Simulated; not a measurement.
# NH3O (triplet): correlated methods under varied settings at distance O1–H3 along a hydrogen transfer = 1.201 Å

Aim: run NH3O (triplet) at one geometry under a spread of methods and options, and see what each costs and gives.

The runs use an electronic-structure code, Gaussian basis; the settings change from run to run.

10 further runs of the same task are left out: 9 that didn't finish, 1 set aside as unsound or not needed.

### 1 What is computed

The geometry derives from fragments relaxed apart (PBE0/def2-TZVP) and kept rigid, so it is no stationary point. A hydrogen atom is moved between rigid fragments.

5 atoms, charge 0, spin multiplicity 3.

Atoms are counted from 1 here; the program's logs count them from 0.

Bond lengths: O1–H2 0.960 Å, O1–H3 1.201 Å, N4–H5 1.040 Å. Angles: H2–O1–H3 105.1°.

Coordinates:

```
O    -1.2023    0.0024    0.0000
H    -1.4516    0.9289    0.0000
H    -0.0013    0.0024    0.0000
N     1.3607    0.0024    0.0000
H     1.6297   -1.0019    0.0000
```

### 2 HF/cc-pVDZ

in.yaml reads:

```yaml
crystal:
  periodic: [false, false, false]
  atoms:
    - {symbol: O, position_ang: [-1.202334, 0.002370, 0.000000]}
    - {symbol: H, position_ang: [-1.451643, 0.928945, 0.000000]}
    - {symbol: H, position_ang: [-0.001334, 0.002370, 0.000000]}
    - {symbol: N, position_ang: [1.360666, 0.002370, 0.000000]}
    - {symbol: H, position_ang: [1.629748, -1.001857, 0.000000]}
basis:
  gaussian: {orbitals: cc-pVDZ}
magnetization: {spin_polarized: true, initial_magnetization: 2}
hamiltonian: {xc: hf}
output: {forces: true, orbitals: {seedname: orbitals}}
```

Launch:

```console
dft run in.yaml --threads 1 --pin off --events-out ev --progress --plain --max-ram 2393MiB
```

Standard output:

```text
Functional definition: HF
  name "HF"
  cite "Fock, Z. Phys. 61, 126 (1930) doi:10.1007/BF01340294"
  parent pbe
  exchange = exact_x
  correlation = 0
398 factors; integrals over basis functions are off by at most 1.4e-3 eV
mean field evaluation 1: about -3560.4907 eV, gradient 2.3e1 eV
mean field evaluation 2: about -3560.5166 eV, gradient 2.3e1 eV
mean field evaluation 4: about -3562.9124 eV, gradient 2.7e0 eV
mean field evaluation 8: about -3563.0077 eV, gradient 1.8e-1 eV
mean field evaluation 16: about -3561.1587 eV, gradient 1.1e0 eV
mean field -3563.00950105 eV, -130.9381840691 hartree, gradient 7.2e-5 eV, S^2 2.045060; 0 other end points of the search recorded, 0 dependent functions left out
the calculation of the forces begins
reference -3563.00950105 eV, -130.9381840691 hartree; 10, 8 occupied and 33, 35 virtual orbitals, 398 factors
Total energy: -3563.00950105 eV, -130.9381840691 hartree
Atom 0 at    -1.202334     0.002370     0.000000 Å, force     3.684895    -0.051666     0.000000 eV/Å
Atom 1 at    -1.451643     0.928945     0.000000 Å, force     0.561806    -0.478772     0.000000 eV/Å
Atom 2 at    -0.001334     0.002370     0.000000 Å, force    -5.504806     0.678477    -0.000000 eV/Å
Atom 3 at     1.360666     0.002370     0.000000 Å, force     1.411634    -0.593808     0.000000 eV/Å
Atom 4 at     1.629748    -1.001857     0.000000 Å, force    -0.153529     0.445769    -0.000000 eV/Å
Dipole moment:     0.506036    -0.006023    -0.000000 e Å
```

Run time: 0.27 s. Hardware: 1 thread of Arm Neoverse V2, shared host.

From the report: ⟨S²⟩ of the determinant 2.045 (pure triplet: 2.00).

### 3 BCCD on UHF/cc-pVDZ

Changes to in.yaml since step 2:

```diff
@@ -9,5 +9,6 @@
 basis:
-  gaussian: {orbitals: cc-pVDZ}
+  gaussian: {orbitals: cc-pVDZ, fitting: {mean_field: def2-universal-jkfit}}
 magnetization: {spin_polarized: true, initial_magnetization: 2}
-hamiltonian: {xc: hf}
-output: {forces: true, orbitals: {seedname: orbitals}}
+correlation: {method: bccd, electrons: valence}
+scf: {omitted_lower_state_checks: [cluster_reference]}
+output: {forces: true}
```

Launched as before.

Standard output:

```text
Functional definition: HF
  name "HF"
  cite "Fock, Z. Phys. 61, 126 (1930) doi:10.1007/BF01340294"
  parent pbe
  exchange = exact_x
  correlation = 0
these checks for a lower state are left out or cut short: cluster_reference
208 factors; integrals over basis functions are off by at most 2.3e-1 eV
mean field evaluation 1: about -3560.5198 eV, gradient 2.3e1 eV
mean field evaluation 2: about -3562.1101 eV, gradient 1.5e1 eV
mean field evaluation 4: about -3562.9933 eV, gradient 8.8e-1 eV
mean field evaluation 8: about -3563.0080 eV, gradient 2.6e-6 eV
mean field evaluation 16: about -3561.5836 eV, gradient 2.7e0 eV
mean field -3563.00799182 eV, -130.9381286059 hartree, gradient 2.6e-6 eV, S^2 2.045060; 4 other end points of the search recorded, 0 dependent functions left out
2 core orbitals not correlated: weight in the atoms' cores, before any rotation towards them, 1.000 or more for the frozen orbitals, at most 0.000 for the correlated occupied ones
reference -3563.00799182 eV, -130.9381286059 hartree; 8, 6 occupied and 33, 35 virtual orbitals, 208 factors
second order -8.76071091 eV of doubles, -0.00000000 eV of singles
cycle   1  -9.24460752 eV  change   -4.8e-1 eV  update   6.7e-2
cycle   2  -9.50426480 eV  change   -2.6e-1 eV  update   2.5e-2
cycle   3  -9.56541426 eV  change   -6.1e-2 eV  update   1.7e-2
cycle   4  -9.56247657 eV  change    2.9e-3 eV  update   7.2e-3
cycle   5  -9.55666887 eV  change    5.8e-3 eV  update   4.7e-3
cycle   6  -9.55671817 eV  change   -4.9e-5 eV  update   2.6e-3
cycle   7  -9.55668010 eV  change    3.8e-5 eV  update   1.4e-3
cycle   8  -9.55668087 eV  change   -7.7e-7 eV  update   7.2e-4
cycle   9  -9.55669067 eV  change   -9.8e-6 eV  update   3.6e-4
cycle  10  -9.55658241 eV  change    1.1e-4 eV  update   2.2e-4
cycle  11  -9.55668304 eV  change   -1.0e-4 eV  update   1.2e-4
cycle  12  -9.55670535 eV  change   -2.2e-5 eV  update   5.5e-5
cycle  13  -9.55672622 eV  change   -2.1e-5 eV  update   2.6e-5
cycle  14  -9.55673037 eV  change   -4.1e-6 eV  update   1.2e-5
cycle  15  -9.55672826 eV  change    2.1e-6 eV  update   6.9e-6
cycle  16  -9.55672783 eV  change    4.3e-7 eV  update   2.8e-6
cycle  17  -9.55672822 eV  change   -3.9e-7 eV  update   1.7e-6
cycle  18  -9.55672833 eV  change   -1.1e-7 eV  update   6.6e-7
the calculation of the forces begins
Total energy: -3572.56472015 eV, -131.2893318943 hartree
Atom 0 at    -1.202334     0.002370     0.000000 Å, force     3.165662    -1.170069    -0.000000 eV/Å
Atom 1 at    -1.451643     0.928945     0.000000 Å, force     0.388447     0.596336     0.000000 eV/Å
Atom 2 at    -0.001334     0.002370     0.000000 Å, force    -4.237357     0.642650     0.000000 eV/Å
Atom 3 at     1.360666     0.002370     0.000000 Å, force     0.663066     0.328220    -0.000000 eV/Å
Atom 4 at     1.629748    -1.001857     0.000000 Å, force     0.020183    -0.397136     0.000000 eV/Å
Dipole moment:     0.423377    -0.000153    -0.000000 e Å
Checks for a lower state left out: cluster_reference
```

Run time: 3.5 s. Hardware: 1 thread of Arm Neoverse V2, shared host.

From the report: ⟨S²⟩ of the determinant 2.045 (pure triplet: 2.00); correlation -9.5567 eV; largest double amplitude 0.05.

### 4 CCSD on ROHF/def2-SVP

in.yaml reads:

```yaml
crystal:
  periodic: [false, false, false]
  atoms:
    - {symbol: O, position_ang: [-1.202334, 0.002370, 0.000000]}
    - {symbol: H, position_ang: [-1.451643, 0.928945, 0.000000]}
    - {symbol: H, position_ang: [-0.001334, 0.002370, 0.000000]}
    - {symbol: N, position_ang: [1.360666, 0.002370, 0.000000]}
    - {symbol: H, position_ang: [1.629748, -1.001857, 0.000000]}
basis:
  gaussian: {orbitals: def2-SVP}
magnetization: {spin_polarized: false, initial_magnetization: 2}
correlation: {method: ccsd, electrons: outside_noble_gas}
accuracy: high
scf: {lower_state_search: light}
output: {forces: true}
```

The command is unchanged.

Standard output:

```text
Functional definition: HF
  name "HF"
  cite "Fock, Z. Phys. 61, 126 (1930) doi:10.1007/BF01340294"
  parent pbe
  exchange = exact_x
  correlation = 0
881 factors; integrals over basis functions are off by at most 3.4e-9 eV
mean field evaluation 1: about -3556.9209 eV, gradient 3.3e1 eV
mean field evaluation 2: about -3556.9215 eV, gradient 3.3e1 eV
mean field evaluation 4: about -3559.2172 eV, gradient 7.0e0 eV
mean field evaluation 8: about -3559.4637 eV, gradient 3.0e-1 eV
mean field evaluation 16: about -3556.9228 eV, gradient 3.3e1 eV
mean field evaluation 32: about -3557.7626 eV, gradient 8.6e-1 eV
mean field evaluation 64: about -3555.7854 eV, gradient 4.1e-1 eV
mean field evaluation 96: about -3546.5868 eV, gradient 2.6e-3 eV
mean field evaluation 128: about -3555.7937 eV, gradient 8.3e-3 eV
mean field -3559.46525488 eV, -130.8079354248 hartree, gradient 2.3e-8 eV, S^2 2.000000; 2 other end points of the search recorded, 0 dependent functions left out
mean field evaluation 160: about -3559.7738 eV, gradient 7.4e-3 eV
determinant -3559.46525488 eV, -130.8079354248 hartree, with singles and doubles -3569.28640998 eV, -131.1688562175 hartree
determinant -3557.74327576 eV, -130.7446538593 hartree, with singles and doubles -3567.10084225 eV, -131.0885380847 hartree
2 core orbitals not correlated: weight in the atoms' cores, before any rotation towards them, 1.000 or more for the frozen orbitals, at most 0.000 for the correlated occupied ones
reference -3559.46525488 eV, -130.8079354248 hartree; 8, 6 occupied and 33, 35 virtual orbitals, 881 factors
second order -8.89018979 eV of doubles, -0.14723829 eV of singles
cycle   1  -9.82281341 eV  change   -1.7e-3 eV  update   4.7e-3
cycle   2  -9.82502144 eV  change   -2.2e-3 eV  update   3.3e-3
cycle   3  -9.82632446 eV  change   -1.3e-3 eV  update   2.7e-3
cycle   4  -9.82791681 eV  change   -1.6e-3 eV  update   9.3e-4
cycle   5  -9.82943348 eV  change   -1.5e-3 eV  update   4.4e-4
cycle   6  -9.83010670 eV  change   -6.7e-4 eV  update   1.6e-4
cycle   7  -9.83011368 eV  change   -7.0e-6 eV  update   8.6e-5
cycle   8  -9.82998609 eV  change    1.3e-4 eV  update   4.1e-5
cycle   9  -9.82997598 eV  change    1.0e-5 eV  update   2.3e-5
cycle  10  -9.82998572 eV  change   -9.7e-6 eV  update   1.1e-5
cycle  11  -9.82999376 eV  change   -8.0e-6 eV  update   5.6e-6
cycle  12  -9.82998868 eV  change    5.1e-6 eV  update   2.8e-6
cycle  13  -9.82998694 eV  change    1.7e-6 eV  update   9.3e-7
cycle  14  -9.82998676 eV  change    1.8e-7 eV  update   4.3e-7
cycle  15  -9.82998720 eV  change   -4.4e-7 eV  update   2.0e-7
cycle  16  -9.82998723 eV  change   -2.8e-8 eV  update   1.1e-7
cycle  17  -9.82998728 eV  change   -5.0e-8 eV  update   5.6e-8
cycle  18  -9.82998729 eV  change   -1.8e-8 eV  update   3.1e-8
cycle  19  -9.82998726 eV  change    3.2e-8 eV  update   8.8e-8
cycle  20  -9.82998723 eV  change    3.5e-8 eV  update   3.3e-8
cycle  21  -9.82998723 eV  change   -5.9e-9 eV  update   1.4e-8
cycle  22  -9.82998724 eV  change   -2.2e-9 eV  update   8.0e-9
cycle  23  -9.82998724 eV  change   -4.5e-9 eV  update   3.7e-9
cycle  24  -9.82998724 eV  change   -3.9e-9 eV  update   2.1e-9
cycle  25  -9.82998725 eV  change   -2.2e-9 eV  update   1.1e-9
cycle  26  -9.82998725 eV  change  -7.6e-10 eV  update  5.5e-10
the calculation of the forces begins
Total energy: -3569.29524213 eV, -131.1691807931 hartree
Atom 0 at    -1.202334     0.002370     0.000000 Å, force     3.314955    -1.009677    -0.000000 eV/Å
Atom 1 at    -1.451643     0.928945     0.000000 Å, force     0.377005     0.455572     0.000000 eV/Å
Atom 2 at    -0.001334     0.002370     0.000000 Å, force    -4.364840     0.673177    -0.000000 eV/Å
Atom 3 at     1.360666     0.002370     0.000000 Å, force     0.664901     0.060869     0.000000 eV/Å
Atom 4 at     1.629748    -1.001857     0.000000 Å, force     0.007980    -0.179940    -0.000000 eV/Å
Dipole moment:     0.446958    -0.002227    -0.000000 e Å
```

Wall time 11 s (1 thread of Arm Neoverse V2, shared host).

From the report: correlation -9.8300 eV; T1 0.036; largest double amplitude 0.05.

### 5 CISD/6-31++G**

Changes to in.yaml since step 4:

```diff
@@ -9,7 +9,5 @@
 basis:
-  gaussian: {orbitals: def2-SVP}
+  gaussian: {orbitals: "6-31++G**"}
 magnetization: {spin_polarized: false, initial_magnetization: 2}
-correlation: {method: ccsd, electrons: outside_noble_gas}
-accuracy: high
-scf: {lower_state_search: light}
+correlation: {active_space: {ras: {orbitals: [6, 2, 46], electrons: 14, max_holes: 2, max_particles: 2}, fixed_orbitals: true}}
 output: {forces: true}
```

Same command.

Standard output:

```text
Functional definition: HF
  name "HF"
  cite "Fock, Z. Phys. 61, 126 (1930) doi:10.1007/BF01340294"
  parent pbe
  exchange = exact_x
  correlation = 0
516 factors; integrals over basis functions are off by at most 1.2e-3 eV
mean field evaluation 1: about -3559.9726 eV, gradient 3.4e1 eV
mean field evaluation 2: about -3559.9822 eV, gradient 3.4e1 eV
mean field evaluation 4: about -3562.5436 eV, gradient 6.0e0 eV
mean field evaluation 8: about -3562.7415 eV, gradient 9.3e-1 eV
mean field evaluation 16: about -3562.7493 eV, gradient 1.4e-6 eV
mean field evaluation 32: about -3562.6480 eV, gradient 2.6e0 eV
mean field -3562.74930156 eV, -130.9286219140 hartree, gradient 1.4e-6 eV, S^2 2.000000; 2 other end points of the search recorded, 0 dependent functions left out
reference -3562.74930156 eV, -130.9286219140 hartree; 10, 8 occupied and 46, 48 virtual orbitals, 516 factors
state -3571.84009187 eV, -131.2627022962 hartree
the calculation of the forces begins
Total energy: -3571.84009187 eV, -131.2627022962 hartree
Atom 0 at    -1.202334     0.002370     0.000000 Å, force     3.917575    -0.559239     0.000000 eV/Å
Atom 1 at    -1.451643     0.928945     0.000000 Å, force     0.270670     0.091061    -0.000000 eV/Å
Atom 2 at    -0.001334     0.002370     0.000000 Å, force    -5.215639     0.783481     0.000000 eV/Å
Atom 3 at     1.360666     0.002370     0.000000 Å, force     0.973894    -0.638376    -0.000000 eV/Å
Atom 4 at     1.629748    -1.001857     0.000000 Å, force     0.053500     0.323073    -0.000000 eV/Å
Dipole moment:     0.568231     0.011683     0.000000 e Å
```

Run time: 19 s. Hardware: 1 thread of Arm Neoverse V2, shared host; peak memory 0.36 GiB.

From the report: 335,438 determinants.

### 6 The runs in one table

Where basis and cores are those of an earlier UCCSDT(Q)/cc-pVDZ run (-3572.8218 eV), and the state is the same kind, the miss against it is given.

```csv
level,correlated,functions,energy (eV),from UCCSDT(Q) (meV),time
HF/cc-pVDZ,,43,-3563.0095,9812.3,0.27 s
BCCD on UHF/cc-pVDZ,valence,43,-3572.5647,257.1,3.5 s
CCSD on ROHF/def2-SVP,outside noble gas,43,-3569.2952,,11 s
CISD/6-31++G**,outside noble gas,56,-3571.8401,,19 s
```

### 7 Summary of results

| quantity | value |
| --- | --- |
| runs | 4 |
| quickest | HF/cc-pVDZ, 0.27 s |
| slowest | CISD/6-31++G**, 19 s |

In words: Total energies in different bases, with other cores or another treatment of relativity can't be set against each other. CISD/6-31++G** took 69 times as long as HF/cc-pVDZ; the jobs differ in more than the method. Hartree-Fock, CASSCF and CASCI lack dynamic correlation by design.
